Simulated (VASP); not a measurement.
# Bulk modulus of hcp metals: measurement against PBE

Computed values from VASP (plane waves, PAW); cells keep the symmetry of their structure type. Static lattice, from a third-order Birch-Murnaghan fit over five volumes at each level.

Here x stands for PBE B0 and y for measured B0.

```csv
solid,PBE B0 (GPa),measured B0 (GPa),cut-off (eV),basis of the measured value
Tl,26.5,37.4,520,"0 K, zero-point corrected"
Mg,35.9,38.6,520,"0 K, zero-point corrected"
Cd,38.6,53.8,520,"0 K, zero-point corrected"
Y,40.7,41.7,520,"0 K, zero-point corrected"
Zn,71.7,69.7,520,"0 K, zero-point corrected"
Hf,109.2,109.7,520,"0 K, zero-point corrected"
Ti,112.0,108.3,520,"0 K, zero-point corrected"
Tc,300.7,303.1,520,"0 K, zero-point corrected"
Ru,312.5,?,520,"0 K, zero-point corrected"
```

Question: Using a straight line, estimate the missing y at x = 312.5 from the other rows, showing the fit.

Answer: With u = x - 92, the rows have u = -65.50, -56.10, -53.40, -51.30, -20.30, 17.20, 20.00, 208.70. Means: u -0.087500, y 95.29. About the means, the sum of products is 56334 and the sum of squares of u is 57584; the slope is their ratio. Least squares gives y = 95.37 + 0.97829·u. Residuals (row less fit): 6.11, -1.89, 10.67, -3.48, -5.81, -2.50, -6.64, 3.56; standard error 6.63 (degrees of freedom: 6). The slope is 0.978 with a standard error of 0.028. Before the fit, PBE less measured has mean -3.38, mean absolute 4.80 and median absolute 2.55 GPa over these 8 rows. At the withheld row, u = 220.50, so y = 95.37 + 0.97829 × 220.50 = 311.08 GPa. The measured value is 317.7 GPa, 6.62 GPa above the prediction (2.4 % of the range of y in the table). The row lies outside the fitted rows, so this is an extrapolation. From the scatter of the fitted rows alone, a prediction at this place has a standard error of 9.30 GPa, so the miss is 0.7 times that.

Plain PBE misses this row by -5.2 GPa. The rows are a random draw of 9 from the 11 solids that have both values on this basis (zero-point corrected by the source), of 15 computed in this series. Not drawn: V to Ni and open 4f shells, rows kept for tests, unfit runs, cells that left their space group, values derived or compiled from fits, values whose temperature is given only as extrapolated, encyclopaedia, home-page and unnamed sources, sources from 2025 on. Measured values as quoted by these papers, many of them computational: Tl K. Lejaeghere et al., Critical reviews in solid state and materials sciences/CRC critical reviews in solid state and materials sciences (2013), arXiv:1204.2733; Mg K. Lejaeghere et al., Critical reviews in solid state and materials sciences/CRC critical reviews in solid state and materials sciences (2013), arXiv:1204.2733; Cd Vázquez-Parga, Fernández-Martínez, Viñes, J. Chem. Theory Comput. (2023), doi:10.1021/acs.jctc.3c00612, Supporting …; Y Vázquez-Parga, Fernández-Martínez, Viñes, J. Chem. Theory Comput. (2023), doi:10.1021/acs.jctc.3c00612, Supporting …; Zn Vázquez-Parga, Fernández-Martínez, Viñes, J. Chem. Theory Comput. (2023), doi:10.1021/acs.jctc.3c00612, Supporting …; Hf Vázquez-Parga, Fernández-Martínez, Viñes, J. Chem. Theory Comput. (2023), doi:10.1021/acs.jctc.3c00612, Supporting …; Ti Vázquez-Parga, Fernández-Martínez, Viñes, J. Chem. Theory Comput. (2023), doi:10.1021/acs.jctc.3c00612, Supporting …; Tc Vázquez-Parga, Fernández-Martínez, Viñes, J. Chem. Theory Comput. (2023), doi:10.1021/acs.jctc.3c00612, Supporting …; Ru Vázquez-Parga, Fernández-Martínez, Viñes, J. Chem. Theory Comput. (2023), doi:10.1021/acs.jctc.3c00612, Supporting ….
